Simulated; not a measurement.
We consider chalcopyrite AgGaS2, described by r²SCAN-D4 (PAW).

Run with plane-wave cutoff 560 eV, 8×8×8 k mesh, Fermi–Dirac smearing 0.01 eV, no spin polarisation, scalar-relativistic PAW data made under PBE.

A third-order Birch–Murnaghan fit to the energies gives V0 = 21.226 Å³/atom, B0 = 71.0 GPa, B′ = 4.6.

```csv
V (Å³/atom),P (GPa)
20.373,…
20.797,…
21.222,0.01
21.646,-1.33
22.070,…
```

Question: Estimate the withheld pressures from this fit; the answers are the runs' own values.

Answer: 
- 20.373, P (GPa): 3.20
- 20.797, P (GPa): 1.52
- 22.070, P (GPa): -2.53

The formula P = (3/2) B0 (x^(7/3) − x^(5/3)) [1 + (3/4)(B′ − 4)(x^(2/3) − 1)] with x = V0/V meets the computed pressures within 0.01 GPa when these rounded values are put in.

Shape and atoms are relaxed at each volume.

Measured, for comparison: bulk modulus 67 GPa (temperature not stated, no zero-point or thermal correction, our sources range from 60.0 to 72.2; as tabulated in Toher et al. (2017), arXiv:1611.05714). Computed (rounded) less measured: bulk modulus not scored (sources differ).

Note: the bulk modulus comes from volumes at which shape and atoms were relaxed.

The computed numbers hold no vibrational or temperature effects.

It cost about 40 core-minutes (a rough figure) of CPU time.
